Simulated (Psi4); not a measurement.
# BHLYP/6-311+G(d,p) run of C2H5Cl (chloroethane)

What is the vertical ionisation energy of C2H5Cl (chloroethane) at BHLYP/6-311+G**? 

The results are computed with Psi4 1.11.

3 further runs of the same task are left out: 3 set aside as unsound or not needed.

**The experiment to reproduce.**

From NIST CCCBDB, for the gas: dipole moment 2.05 D.

The results are compared with them further down.

## 1. Starting point

C2H5Cl has 8 atoms, charge 0, and is taken as a singlet. As SMILES, `CCCl`. The shape is that of a PBE0-D4/def2-TZVP optimisation.

Bond lengths: C1–C2 1.507 Å, C2–Cl3 1.788 Å, C1–H4 1.094 Å, C1–H5 1.091 Å, C1–H6 1.091 Å, C2–H7 1.089 Å, C2–H8 1.089 Å. Some angles: C1–C2–Cl3 111.4°, C1–C2–H7 111.9°, C1–C2–H8 111.9°, Cl3–C2–H7 106.3°, Cl3–C2–H8 106.3°, C2–C1–H4 109.6°, C2–C1–H5 111.0°, C2–C1–H6 111.0°, H7–C2–H8 108.7°, H4–C1–H5 108.4°.

## 2. Energy and forces at BHLYP/6-311+G(d,p)

The input, c2h5cl.json:

```json
{
 "schema_name": "qcschema_input",
 "schema_version": 1,
 "molecule": {
  "schema_name": "qcschema_molecule",
  "schema_version": 2,
  "symbols": ["C", "C", "Cl", "H", "H", "H", "H", "H"],
  "geometry": [-0.83716757, 1.10700156, -0.58766703, 0.52354862, -1.17002393, 0.44811076, 3.52775963, -0.32968162, 1.74512428, -2.66320992, 0.52832963, -1.36470352, 0.25520751, 2.00112548, -2.09026386, -1.17274514, 2.50394381, 0.89098697, 0.8976577, -2.57195505, -1.01240187, -0.53105084, -2.06872098, 1.97083317],
  "molecular_charge": 0,
  "molecular_multiplicity": 1,
  "fix_symmetry": "c1",
  "fix_com": true,
  "fix_orientation": true
 },
 "driver": "gradient",
 "model": {
  "method": "bhhlyp",
  "basis": "6-311+G**"
 },
 "keywords": {
  "puream": true,
  "e_convergence": 1e-09,
  "d_convergence": 1e-08,
  "scf_type": "pk",
  "dft_radial_points": 99,
  "dft_spherical_points": 590,
  "scf_properties": ["WIBERG_LOWDIN_INDICES", "LOWDIN_CHARGES", "QUADRUPOLE"]
 }
}
```

On the command line:

```
$ psi4 --qcschema c2h5cl.json -n 1 --memory 1600MB
```

stdout:

```text
[...]
  Running in c1 symmetry.
[...]
  Nuclear repulsion =  103.174907663305561
[...]
  Multiplicity = 1
[...]
  Nalpha       = 17
  Nbeta        = 17
[...]
    Number of basis functions: 104
[...]
   @RKS iter   1:  -539.21483965334141   -2.46020e-01   5.92357e-03 ADIIS/DIIS
[...]
   @RKS iter  10:  -539.40495462979118   -3.53566e-11   9.83129e-09 DIIS
[...]
    Orbital Energies [Eh]
    ---------------------
    Doubly Occupied:
       1A   -102.795817     2A    -10.645815     3A    -10.588325
       4A     -9.872322     5A     -7.525085     6A     -7.518063
       7A     -7.518014     8A     -0.976136     9A     -0.852473
      10A     -0.715437    11A     -0.555009    12A     -0.524945
      13A     -0.480344    14A     -0.445109    15A     -0.434270
      16A     -0.357030    17A     -0.355326
[...]
  @RKS Final Energy:  -539.40495462979118
   => Energetics <=
    Nuclear Repulsion Energy =            103.1749076633055608
    One-Electron Energy =                -945.7507854568480070
    Two-Electron Energy =                 324.2568366739117778
    DFT Exchange-Correlation Energy =     -21.0859135101604878
    Empirical Dispersion Energy =           0.0000000000000000
    VV10 Nonlocal Energy =                  0.0000000000000000
    Total Energy =                       -539.4049546297910638
[...]
 Multipole Moments:
 ------------------------------------------------------------------------------------
     Multipole            Electronic (a.u.)      Nuclear  (a.u.)        Total (a.u.)
 ------------------------------------------------------------------------------------
 L = 1.  Multiply by 2.5417464519 to convert [e a0] to [Debye]
 Dipole X            :        -55.6773883           54.8760593           -0.8013290
 Dipole Y            :          5.4375829           -5.5899989           -0.1524160
 Dipole Z            :        -27.5822873           27.2242260           -0.3580613
 Magnitude           :                                                    0.8908236
 L = 2.  Multiply by 1.3450342976 to convert [e a0^2] to [Debye ang]
 Quadrupole XX       :       -249.5266859          227.0371658          -22.4895202
 Quadrupole XY       :         34.3768588          -34.0504766            0.3263822
[...]
  -Total Gradient:
     Atom            X                  Y                   Z
    ------   -----------------  -----------------  -----------------
       1        0.002622631896    -0.004077958829     0.001949161329
       2        0.005623212572     0.007911723002     0.001353409635
       3       -0.004741042818    -0.001068442160    -0.002090225014
       4       -0.003958595186    -0.001218605660    -0.001690924302
       5        0.002535376294     0.001875908885    -0.003204090308
       6       -0.000588625553     0.002972943695     0.003314358204
       7        0.001173565098    -0.003874061357    -0.003824427617
       8       -0.002665915935    -0.002523798331     0.004193414728
[...]
```

The result, in JSON:

```text
{
 "driver": "gradient",
 "model": {
  "method": "bhhlyp",
  "basis": "6-311+G**"
 },
 "success": true,
 "return_result": [0.0026226318957342683, -0.00407795882908954, 0.0019491613286515188, 0.005623212571567856, 0.007911723001935225, 0.0013534096353905083, -0.004741042818087793, -0.0010684421600875207, -0.0020902250138252754, -0.0039585951858783636, -0.0012186056599836834, -0.0016909243024870735, 0.002535376293896538, 0.0018759088851793976, -0.003204090307937113, -0.000588625553053071, 0.0029729436953000316, 0.0033143582040374014, 0.0011735650978170996, -0.003874061357304087, -0.0038244276170602415, -0.002665915935288206, -0.002523798330662401, 0.004193414727975728],
 "properties": {
  "calcinfo_nbasis": 104,
  "calcinfo_nmo": 104,
  "calcinfo_nalpha": 17,
  "calcinfo_nbeta": 17,
  "calcinfo_natom": 8,
  "nuclear_repulsion_energy": 103.17490766330556,
  "return_energy": -539.4049546297912,
  "return_gradient": [0.0026226318957342683, -0.00407795882908954, 0.0019491613286515188, 0.005623212571567856, 0.007911723001935225, 0.0013534096353905083, -0.004741042818087793, -0.0010684421600875207, -0.0020902250138252754, -0.0039585951858783636, -0.0012186056599836834, -0.0016909243024870735, 0.002535376293896538, 0.0018759088851793976, -0.003204090307937113, -0.000588625553053071, 0.0029729436953000316, 0.0033143582040374014, 0.0011735650978170996, -0.003874061357304087, -0.0038244276170602415, -0.002665915935288206, -0.002523798330662401, 0.004193414727975728],
  "scf_one_electron_energy": -945.750785456848,
  "scf_two_electron_energy": 324.2568366739118,
  "scf_xc_energy": -21.085913510160488,
  "scf_dipole_moment": [-0.8013290085905282, -0.15241599633660385, -0.3580612534119503],
  "scf_total_energy": -539.4049546297912,
  "scf_total_gradient": [0.0026226318957342683, -0.00407795882908954, 0.0019491613286515188, 0.005623212571567856, 0.007911723001935225, 0.0013534096353905083, -0.004741042818087793, -0.0010684421600875207, -0.0020902250138252754, -0.0039585951858783636, -0.0012186056599836834, -0.0016909243024870735, 0.002535376293896538, 0.0018759088851793976, -0.003204090307937113, -0.000588625553053071, 0.0029729436953000316, 0.0033143582040374014, 0.0011735650978170996, -0.003874061357304087, -0.0038244276170602415, -0.002665915935288206, -0.002523798330662401, 0.004193414727975728],
  "scf_iterations": 10
 }
}
```

Wall time 16 s (1 thread of Intel Xeon 6975P-C (Granite Rapids), shared host); peak memory 0.7 GiB.

## 3. The doublet cation, same level

The input, c2h5cl.xyz:

```xyz
8
C2H5Cl
C     -0.443010     0.585800    -0.310980
C      0.277050    -0.619150     0.237130
Cl     1.866810    -0.174460     0.923480
H     -1.409310     0.279580    -0.722170
H      0.135050     1.058950    -1.106120
H     -0.620590     1.325030     0.471490
H      0.475020    -1.361020    -0.535740
H     -0.281020    -1.094720     1.042920
```

The input, job.py:

```python
import psi4

psi4.set_memory('1600 MB')
psi4.set_num_threads(1)
psi4.core.set_output_file('run.log', False)

with open('c2h5cl.xyz') as f:
    atoms = ''.join(f.readlines()[2:])
mol = psi4.geometry('1 2\n' + atoms + 'symmetry c1\nno_reorient\nno_com')

psi4.set_options({
    'basis': '6-311+G**',
    'reference': 'uks',
    'puream': True,
    'e_convergence': 1e-09,
    'd_convergence': 1e-08,
    'scf_type': 'pk',
    'dft_radial_points': 99,
    'dft_spherical_points': 590,
    'maxiter': 100,
})

energy_value = psi4.gradient("bhhlyp", molecule=mol)
print('gradient / Eh bohr^-1')
print(energy_value.np.round(6))
```

On the command line:

```
$ python job.py
```

run.log (excerpt; [...] marks lines left out):

```text
[...]
  Running in c1 symmetry.
[...]
  Nuclear repulsion =  103.174907637560707
[...]
  Multiplicity = 2
[...]
  Nalpha       = 17
  Nbeta        = 16
[...]
    Number of basis functions: 104
[...]
   @UKS iter   1:  -538.79471756735677    1.74102e-01   6.05351e-03 ADIIS/DIIS
[...]
   @UKS iter  14:  -539.00055640704306   -1.12550e-11   6.85311e-09 DIIS
[...]
   @S^2 Observed:                7.544875061E-01
[...]
  @UKS Final Energy:  -539.00055640704306
   => Energetics <=
    Nuclear Repulsion Energy =            103.1749076375607075
    One-Electron Energy =                -935.8786133080013769
    Two-Electron Energy =                 314.6087927539434759
    DFT Exchange-Correlation Energy =     -20.9056434905459483
    Empirical Dispersion Energy =           0.0000000000000000
    VV10 Nonlocal Energy =                  0.0000000000000000
    Total Energy =                       -539.0005564070430637
[...]
 Multipole Moments:
 ------------------------------------------------------------------------------------
     Multipole            Electronic (a.u.)      Nuclear  (a.u.)        Total (a.u.)
 ------------------------------------------------------------------------------------
 L = 1.  Multiply by 2.5417464519 to convert [e a0] to [Debye]
 Dipole X            :        -53.3475587           54.8760593            1.5285006
 Dipole Y            :          5.0106450           -5.5899989           -0.5793539
 Dipole Z            :        -26.3944631           27.2242260            0.8297630
 Magnitude           :                                                    1.8331589
[...]
  -Total Gradient:
     Atom            X                  Y                   Z
    ------   -----------------  -----------------  -----------------
       1       -0.002169943945    -0.008153458533     0.000340974190
       2        0.019101887584    -0.018646872488     0.012290129232
       3       -0.001935078890     0.006734605672    -0.002062996372
       4       -0.005799156842     0.001138647150    -0.002969932372
       5        0.003983347291     0.002043856083    -0.002046528460
       6        0.001234232841     0.003008997648     0.003688879720
       7       -0.007695830656     0.007109331122    -0.003599854885
       8       -0.006718711014     0.006762773482    -0.005639956212
[...]
```

On the terminal:

```text
gradient / Eh bohr^-1
[[-0.00217  -0.008153  0.000341]
 [ 0.019102 -0.018647  0.01229 ]
 [-0.001935  0.006735 -0.002063]
 [-0.005799  0.001139 -0.00297 ]
 [ 0.003983  0.002044 -0.002047]
 [ 0.001234  0.003009  0.003689]
 [-0.007696  0.007109 -0.0036  ]
 [-0.006719  0.006763 -0.00564 ]]
```

It took 27 s on 1 thread of Intel Xeon 6975P-C (Granite Rapids), shared host; peak memory 0.69 GiB.

## 4. Results

At BHLYP/6-311+G**:

```
                                          quantity          value
                      singlet C2H5Cl: total energy  -539.40495 Eh
                     singlet C2H5Cl: dipole moment         2.26 D
                       singlet C2H5Cl: HOMO energy       -9.67 eV
                       singlet C2H5Cl: LUMO energy        0.68 eV
                     singlet C2H5Cl: HOMO–LUMO gap       10.35 eV
          singlet C2H5Cl: largest force on an atom     0.504 eV/Å
                      doublet cation: total energy  -539.00056 Eh
doublet cation: HOMO energy (highest over α and β)      -17.52 eV
 doublet cation: LUMO energy (lowest over α and β)      -12.38 eV
                              doublet cation: ⟨S²⟩          0.754
          doublet cation: largest force on an atom     1.511 eV/Å
vertical ionisation energy (to the doublet cation)      11.004 eV
```

**Reading.** Removing an electron at fixed nuclei costs 11.00 eV (254 kcal/mol). The largest force (singlet C2H5Cl) is 0.50 eV/Å: the shape isn't a stationary point for this species at this level. The negative HOMO energy of the first species, 9.67 eV, lies 1.34 eV below that difference. At BHLYP/6-311+G**: The measured dipole moment is 2.05 D (NIST CCCBDB); the computed value is 0.21 D (10 %) too high.
